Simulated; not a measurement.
# BSiH (singlet): one geometry, many settings at a displaced geometry (v2)

What do other methods and options give for BSiH (singlet) at this geometry, and how long do they take?

Program: an electronic-structure code, Gaussian basis. Level of theory: the settings change from run to run. These are calculated values, not measurements.

14 further runs of the same task are left out: 5 that didn't finish, 9 set aside as unsound or not needed.

### 1 The geometry

The geometry is a PBE0/def2-TZVP stationary point (not a proven minimum) with its atoms shifted at random (size 0.100 Å).

3 atoms, charge 0, spin multiplicity 1.

Atoms are counted from 1 here; the program's logs count them from 0.

Bond lengths: Si1–B2 1.891 Å, B2–H3 1.197 Å. Angles: Si1–B2–H3 171.1°.

### 2 BCCD on RHF/cc-pVTZ-DK

in.yaml

```yaml
crystal:
  periodic: [false, false, false]
  atoms:
    - {symbol: Si, position_ang: [0.084376, 0.005225, 1.653752]}
    - {symbol: B, position_ang: [-0.080498, 0.013599, -0.229803]}
    - {symbol: H, position_ang: [-0.003878, -0.018825, -1.423949]}
basis:
  gaussian: {orbitals: cc-pVTZ-DK}
magnetization: {spin_polarized: false}
hamiltonian: {pseudopotentials: {relativity: none}}
correlation: {method: bccd, electrons: outside_noble_gas}
scf: {lower_state_search: light}
```

Started as:

```
dft run in.yaml --threads 1 --pin off --events-out ev --progress --plain --max-ram 2393MiB
```

What it wrote:

```text
Functional definition: HF
  name "HF"
  cite "Fock, Z. Phys. 61, 126 (1930) doi:10.1007/BF01340294"
  parent pbe
  exchange = exact_x
  correlation = 0
458 factors; integrals over basis functions are off by at most 1.5e-3 eV
mean field evaluation 1: about -8541.5184 eV, gradient 1.0e1 eV
mean field evaluation 2: about -8541.5198 eV, gradient 1.0e1 eV
mean field evaluation 4: about -8542.1606 eV, gradient 1.2e0 eV
mean field evaluation 8: about -8542.1704 eV, gradient 3.4e-3 eV
mean field evaluation 16: about -8542.1698 eV, gradient 1.5e-1 eV
mean field evaluation 32: about -8542.1691 eV, gradient 9.0e-2 eV
mean field evaluation 64: about -8542.1703 eV, gradient 3.4e-3 eV
mean field evaluation 96: about -8542.1704 eV, gradient 2.8e-3 eV
mean field evaluation 128: about -8542.0935 eV, gradient 3.3e0 eV
mean field -8542.17040013 eV, -313.9189721137 hartree, gradient 7.2e-6 eV, S^2 0.000000; 7 other end points of the search recorded, 0 dependent functions left out; unrestricted orbitals would lower it
mean field evaluation 160: about -8543.1241 eV, gradient 3.4e-2 eV
determinant -8542.17040013 eV, -313.9189721137 hartree, with singles and doubles -8547.94551242 eV, -314.1312035759 hartree
determinant -8542.16912796 eV, -313.9189253622 hartree, with singles and doubles -8547.94468167 eV, -314.1311730465 hartree
determinant -8542.17040013 eV, -313.9189721137 hartree, with singles and doubles -8547.82924782 eV, -314.1269309308 hartree
determinant -8542.16912796 eV, -313.9189253622 hartree, with singles and doubles -8547.82843536 eV, -314.1269010732 hartree
6 core orbitals not correlated: weight in the atoms' cores, before any rotation towards them, 1.000 or more for the frozen orbitals, at most 0.000 for the correlated occupied ones
reference -8542.17040013 eV, -313.9189721137 hartree; 4, 4 occupied and 68, 68 virtual orbitals, 458 factors
second order -4.72199090 eV of doubles, -0.00000000 eV of singles
cycle   1  -5.65121907 eV  change    7.6e-3 eV  update   6.3e-3
cycle   2  -5.64960816 eV  change    1.6e-3 eV  update   1.7e-3
cycle   3  -5.64942482 eV  change    1.8e-4 eV  update   6.4e-4
cycle   4  -5.64926375 eV  change    1.6e-4 eV  update   2.0e-4
cycle   5  -5.64930211 eV  change   -3.8e-5 eV  update   1.2e-4
cycle   6  -5.64927290 eV  change    2.9e-5 eV  update   7.8e-5
cycle   7  -5.64924516 eV  change    2.8e-5 eV  update   4.6e-5
cycle   8  -5.64923477 eV  change    1.0e-5 eV  update   2.4e-5
cycle   9  -5.64922686 eV  change    7.9e-6 eV  update   1.0e-5
cycle  10  -5.64922385 eV  change    3.0e-6 eV  update   3.5e-6
WARN: the results are in doubt because the basis set is contracted for relativity, which is off
Total energy: -8547.81962398 eV, -314.1265772610 hartree
In doubt: the basis set is contracted for relativity, which is off
```

It took 2.9 s on 1 thread of Arm Neoverse V2, shared host.

From the report: correlation -5.6492 eV; largest double amplitude 0.14. Mind the lines of doubt at the end of the log.

### 3 MP2 on RHF/6-31G

in.yaml

```yaml
crystal:
  periodic: [false, false, false]
  atoms:
    - {symbol: Si, position_ang: [0.084376, 0.005225, 1.653752]}
    - {symbol: B, position_ang: [-0.080498, 0.013599, -0.229803]}
    - {symbol: H, position_ang: [-0.003878, -0.018825, -1.423949]}
basis:
  gaussian: {orbitals: 6-31G}
magnetization: {spin_polarized: false}
correlation: {method: mp2, electrons: valence}
```

The command is unchanged.

What it wrote:

```text
Functional definition: HF
  name "HF"
  cite "Fock, Z. Phys. 61, 126 (1930) doi:10.1007/BF01340294"
  parent pbe
  exchange = exact_x
  correlation = 0
298 factors; integrals over basis functions are off by at most 2.6e-4 eV
mean field evaluation 1: about -8543.7653 eV, gradient 8.6e0 eV
mean field evaluation 2: about -8543.7662 eV, gradient 8.6e0 eV
mean field evaluation 4: about -8544.2523 eV, gradient 1.1e0 eV
mean field evaluation 8: about -8544.2631 eV, gradient 6.2e-4 eV
mean field evaluation 16: about -8542.8544 eV, gradient 6.5e0 eV
mean field evaluation 32: about -8544.2631 eV, gradient 1.5e-2 eV
mean field evaluation 64: about -8544.2632 eV, gradient 1.6e-2 eV
mean field -8544.26314334 eV, -313.9958790081 hartree, gradient 1.5e-6 eV, S^2 0.000000; 6 other end points of the search recorded, 0 dependent functions left out; unrestricted orbitals would lower it
6 core orbitals not correlated: weight in the atoms' cores, before any rotation towards them, 1.000 or more for the frozen orbitals, at most 0.000 for the correlated occupied ones
reference -8544.26314334 eV, -313.9958790081 hartree; 4, 4 occupied and 14, 14 virtual orbitals, 298 factors
second order -2.35020569 eV of doubles, -0.00000000 eV of singles
Total energy: -8546.61334902 eV, -314.0822474740 hartree
```

It took 0.24 s on 1 thread of Arm Neoverse V2, shared host.

### 4 HF/def2-SVPD

in.yaml: that of step 3 with these lines changed.

```diff
@@ -7,4 +7,5 @@
 basis:
-  gaussian: {orbitals: 6-31G}
-magnetization: {spin_polarized: false}
-correlation: {method: mp2, electrons: valence}
+  gaussian: {orbitals: def2-SVPD}
+magnetization: {spin_polarized: true, initial_magnetization: 0}
+hamiltonian: {xc: hf}
+output: {forces: true, orbitals: {seedname: orbitals}}
```

Same command.

What it wrote:

```text
Functional definition: HF
  name "HF"
  cite "Fock, Z. Phys. 61, 126 (1930) doi:10.1007/BF01340294"
  parent pbe
  exchange = exact_x
  correlation = 0
510 factors; integrals over basis functions are off by at most 8.8e-4 eV
mean field evaluation 1: about -8541.7912 eV, gradient 6.6e0 eV
mean field evaluation 2: about -8541.7935 eV, gradient 6.6e0 eV
mean field evaluation 4: about -8542.3798 eV, gradient 6.4e-1 eV
mean field evaluation 8: about -8542.3857 eV, gradient 9.5e-2 eV
mean field evaluation 16: about -8542.5399 eV, gradient 9.7e-1 eV
mean field evaluation 32: about -8543.3071 eV, gradient 2.0e-5 eV
mean field evaluation 64: about -8543.3074 eV, gradient 6.1e-4 eV
mean field evaluation 96: about -8542.5490 eV, gradient 6.0e-1 eV
mean field evaluation 128: about -8542.5469 eV, gradient 1.9e-1 eV
mean field evaluation 160: about -8543.3071 eV, gradient 6.8e-3 eV
mean field evaluation 192: about -8543.3072 eV, gradient 6.0e-3 eV
mean field evaluation 224: about -8538.4895 eV, gradient 8.1e0 eV
mean field evaluation 256: about -8542.6025 eV, gradient 3.1e0 eV
mean field evaluation 288: about -8542.7241 eV, gradient 1.9e0 eV
mean field evaluation 320: about -8542.5819 eV, gradient 7.9e-1 eV
mean field evaluation 352: about -8542.7662 eV, gradient 1.1e0 eV
mean field -8543.30735558 eV, -313.9607544558 hartree, gradient 2.1e-10 eV, S^2 1.018586; 14 other end points of the search recorded, 0 dependent functions left out
the calculation of the forces begins
reference -8543.30735558 eV, -313.9607544558 hartree; 10, 10 occupied and 42, 42 virtual orbitals, 510 factors
Total energy: -8543.30735558 eV, -313.9607544558 hartree
Atom 0 at     0.084376     0.005225     1.653752 Å, force    -0.143609     0.023355    -0.475692 eV/Å
Atom 1 at    -0.080498     0.013599    -0.229803 Å, force     0.321668    -0.064145     0.207346 eV/Å
Atom 2 at    -0.003878    -0.018825    -1.423949 Å, force    -0.178059     0.040789     0.268346 eV/Å
Dipole moment:    -0.014247     0.000147    -0.204573 e Å
```

Run time: 3.1 s. Hardware: 1 thread of Arm Neoverse V2, shared host.

From the report: ⟨S²⟩ of the determinant 1.019 (pure singlet: 0.00). The determinant is far from a pure spin state, so its energy mixes those of several spin states (harmless only where they are near-degenerate, as at dissociation).

### 5 NEVPT2(2,9)/cc-pVDZ

in.yaml

```yaml
crystal:
  periodic: [false, false, false]
  atoms:
    - {symbol: Si, position_ang: [0.084376, 0.005225, 1.653752]}
    - {symbol: B, position_ang: [-0.080498, 0.013599, -0.229803]}
    - {symbol: H, position_ang: [-0.003878, -0.018825, -1.423949]}
basis:
  gaussian: {orbitals: cc-pVDZ}
correlation: {method: sc_nevpt2, electrons: outside_noble_gas, active_space: {window: {electrons: 2, orbitals: 9}}}
output: {forces: true}
```

The command is unchanged.

What it wrote:

```text
Functional definition: HF
  name "HF"
  cite "Fock, Z. Phys. 61, 126 (1930) doi:10.1007/BF01340294"
  parent pbe
  exchange = exact_x
  correlation = 0
362 factors; integrals over basis functions are off by at most 1.0e-3 eV
mean field evaluation 1: about -8544.9655 eV, gradient 9.2e0 eV
mean field evaluation 2: about -8544.9668 eV, gradient 9.2e0 eV
mean field evaluation 4: about -8545.5283 eV, gradient 7.3e-1 eV
mean field evaluation 8: about -8545.5334 eV, gradient 3.5e-3 eV
mean field evaluation 16: about -8545.5325 eV, gradient 1.1e-4 eV
mean field evaluation 32: about -8545.5331 eV, gradient 1.1e-1 eV
mean field evaluation 64: about -8545.5334 eV, gradient 3.9e-2 eV
mean field -8545.53338188 eV, -314.0425594135 hartree, gradient 3.2e-6 eV, S^2 0.000000; 6 other end points of the search recorded, 0 dependent functions left out; unrestricted orbitals would lower it
reference -8545.53338188 eV, -314.0425594135 hartree; 10, 10 occupied and 27, 27 virtual orbitals, 362 factors
state -8546.45638483 eV, -314.0764791464 hartree
state -8546.45638483 eV, -314.0764791464 hartree; corrected -8549.72425461 eV, -314.1965711457 hartree
the calculation of the forces begins
Total energy: -8549.72425461 eV, -314.1965711457 hartree
Atom 0 at     0.084376     0.005225     1.653752 Å, force    -0.060949     0.019565     0.498251 eV/Å
Atom 1 at    -0.080498     0.013599    -0.229803 Å, force     0.232545    -0.056741    -0.602171 eV/Å
Atom 2 at    -0.003878    -0.018825    -1.423949 Å, force    -0.171596     0.037176     0.103920 eV/Å
Dipole moment:    -0.011761    -0.000054    -0.181594 e Å
```

It took 4.3 s on 1 thread of Arm Neoverse V2, shared host.

From the report: 45 determinants; active occupations 0.99, 0.92, 0.04, 0.04, 0.00, 0.00, 0.00, 0.00, 0.00.

### 6 CCSDT(Q) on RHF/6-31G

in.yaml

```yaml
crystal:
  periodic: [false, false, false]
  atoms:
    - {symbol: Si, position_ang: [0.084376, 0.005225, 1.653752]}
    - {symbol: B, position_ang: [-0.080498, 0.013599, -0.229803]}
    - {symbol: H, position_ang: [-0.003878, -0.018825, -1.423949]}
basis:
  gaussian: {orbitals: 6-31G}
magnetization: {spin_polarized: false}
correlation: {method: ccsdt_q, electrons: outside_noble_gas}
accuracy: high
```

Same command.

What it wrote:

```text
Functional definition: HF
  name "HF"
  cite "Fock, Z. Phys. 61, 126 (1930) doi:10.1007/BF01340294"
  parent pbe
  exchange = exact_x
  correlation = 0
510 factors; integrals over basis functions are off by at most 3.2e-9 eV
mean field evaluation 1: about -8543.7651 eV, gradient 8.6e0 eV
mean field evaluation 2: about -8543.7662 eV, gradient 8.6e0 eV
mean field evaluation 4: about -8544.2523 eV, gradient 1.1e0 eV
mean field evaluation 8: about -8544.2632 eV, gradient 6.2e-4 eV
mean field evaluation 16: about -8544.2509 eV, gradient 1.1e0 eV
mean field evaluation 32: about -8544.2632 eV, gradient 2.0e-8 eV
mean field evaluation 64: about -8544.2631 eV, gradient 1.1e-2 eV
mean field evaluation 96: about -8544.2632 eV, gradient 3.8e-5 eV
mean field evaluation 128: about -8544.2631 eV, gradient 2.3e-8 eV
mean field evaluation 160: about -8539.2959 eV, gradient 1.1e-1 eV
mean field evaluation 192: about -8530.1879 eV, gradient 1.4e1 eV
mean field -8544.26315058 eV, -313.9958792743 hartree, gradient 2.4e-8 eV, S^2 0.000000; 8 other end points of the search recorded, 0 dependent functions left out; unrestricted orbitals would lower it
determinant -8544.26315058 eV, -313.9958792743 hartree, with singles and doubles -8547.36214251 eV, -314.1097651273 hartree
determinant -8544.26312430 eV, -313.9958783084 hartree, with singles and doubles -8547.35899939 eV, -314.1096496196 hartree
determinant -8544.26315058 eV, -313.9958792743 hartree, with singles and doubles -8547.36458497 eV, -314.1098548858 hartree
determinant -8544.26312430 eV, -313.9958783084 hartree, with singles and doubles -8547.36126284 eV, -314.1097328000 hartree
mean field evaluation 224: about -8544.2617 eV, gradient 3.9e-2 eV
6 core orbitals not correlated: weight in the atoms' cores, before any rotation towards them, 1.000 or more for the frozen orbitals, at most 0.000 for the correlated occupied ones
reference -8544.26315058 eV, -313.9958792743 hartree; 4, 4 occupied and 14, 14 virtual orbitals, 510 factors
second order -2.35023457 eV of doubles, -0.00000000 eV of singles
cycle   1  -2.80177619 eV  change   -4.5e-1 eV  update   8.4e-2
cycle   2  -3.12167148 eV  change   -3.2e-1 eV  update   4.1e-2
cycle   3  -3.19946953 eV  change   -7.8e-2 eV  update   1.9e-2
cycle   4  -3.20300071 eV  change   -3.5e-3 eV  update   1.0e-2
cycle   5  -3.20526773 eV  change   -2.3e-3 eV  update   7.6e-3
cycle   6  -3.20841064 eV  change   -3.1e-3 eV  update   6.6e-3
cycle   7  -3.20903351 eV  change   -6.2e-4 eV  update   5.9e-3
cycle   8  -3.21227556 eV  change   -3.2e-3 eV  update   5.6e-3
cycle   9  -3.21540096 eV  change   -3.1e-3 eV  update   5.3e-3
cycle  10  -3.21486804 eV  change    5.3e-4 eV  update   5.0e-3
cycle  11  -3.22190819 eV  change   -7.0e-3 eV  update   4.9e-3
cycle  12  -3.24150122 eV  change   -2.0e-2 eV  update   4.1e-3
cycle  13  -3.24441168 eV  change   -2.9e-3 eV  update   2.3e-3
cycle  14  -3.24747635 eV  change   -3.1e-3 eV  update   1.8e-3
cycle  15  -3.24768395 eV  change   -2.1e-4 eV  update   8.7e-4
cycle  16  -3.24833713 eV  change   -6.5e-4 eV  update   6.1e-4
cycle  17  -3.24868629 eV  change   -3.5e-4 eV  update   3.7e-4
cycle  18  -3.24856185 eV  change    1.2e-4 eV  update   2.2e-4
cycle  19  -3.24866424 eV  change   -1.0e-4 eV  update   1.1e-4
cycle  20  -3.24869200 eV  change   -2.8e-5 eV  update   4.5e-5
cycle  21  -3.24871103 eV  change   -1.9e-5 eV  update   1.8e-5
cycle  22  -3.24871484 eV  change   -3.8e-6 eV  update   1.1e-5
cycle  23  -3.24870739 eV  change    7.5e-6 eV  update   4.5e-6
cycle  24  -3.24870186 eV  change    5.5e-6 eV  update   2.5e-6
cycle  25  -3.24870050 eV  change    1.4e-6 eV  update   1.3e-6
cycle  26  -3.24870008 eV  change    4.2e-7 eV  update   9.5e-7
cycle  27  -3.24869996 eV  change    1.1e-7 eV  update   6.9e-7
cycle  28  -3.24869955 eV  change    4.2e-7 eV  update   4.9e-7
cycle  29  -3.24869840 eV  change    1.1e-6 eV  update   3.7e-7
cycle  30  -3.24869783 eV  change    5.7e-7 eV  update   2.8e-7
cycle  31  -3.24869719 eV  change    6.4e-7 eV  update   2.2e-7
cycle  32  -3.24869697 eV  change    2.2e-7 eV  update   1.4e-7
cycle  33  -3.24869692 eV  change    5.3e-8 eV  update   8.3e-8
cycle  34  -3.24869689 eV  change    3.2e-8 eV  update   3.8e-8
cycle  35  -3.24869686 eV  change    2.9e-8 eV  update   1.6e-8
cycle  36  -3.24869684 eV  change    1.7e-8 eV  update   1.1e-8
cycle  37  -3.24869683 eV  change    7.3e-9 eV  update   6.8e-9
cycle  38  -3.24869683 eV  change   3.6e-10 eV  update   4.7e-9
cycle  39  -3.24869683 eV  change   1.4e-10 eV  update   2.8e-9
cycle  40  -3.24869683 eV  change    1.7e-9 eV  update   1.3e-9
cycle  41  -3.24869683 eV  change    1.5e-9 eV  update  7.1e-10
cycle  42  -3.24869683 eV  change   2.9e-10 eV  update  3.8e-10
cycle  43  -3.24869683 eV  change   1.4e-10 eV  update  2.9e-10
cycle  44  -3.24869683 eV  change   2.1e-11 eV  update  2.4e-10
cycle  45  -3.24869683 eV  change   3.1e-10 eV  update  2.0e-10
cycle  46  -3.24869683 eV  change   4.7e-10 eV  update  1.4e-10
cycle  47  -3.24869683 eV  change   3.6e-10 eV  update  1.0e-10
perturbative correction -0.03814418 eV, -0.0014017728 hartree
WARN: these amplitudes may be one of several solutions (largest doubles amplitude 0.60, level shift 0.00 eV)
Total energy: -8547.54999159 eV, -314.1166684534 hartree
```

It took 1.4 s on 1 thread of Arm Neoverse V2, shared host.

From the report: correlation -3.2868 eV; T1 0.017; largest double amplitude 0.60. The report flags that the cluster equations may have other roots.

(Continued in part 2 of 2.)
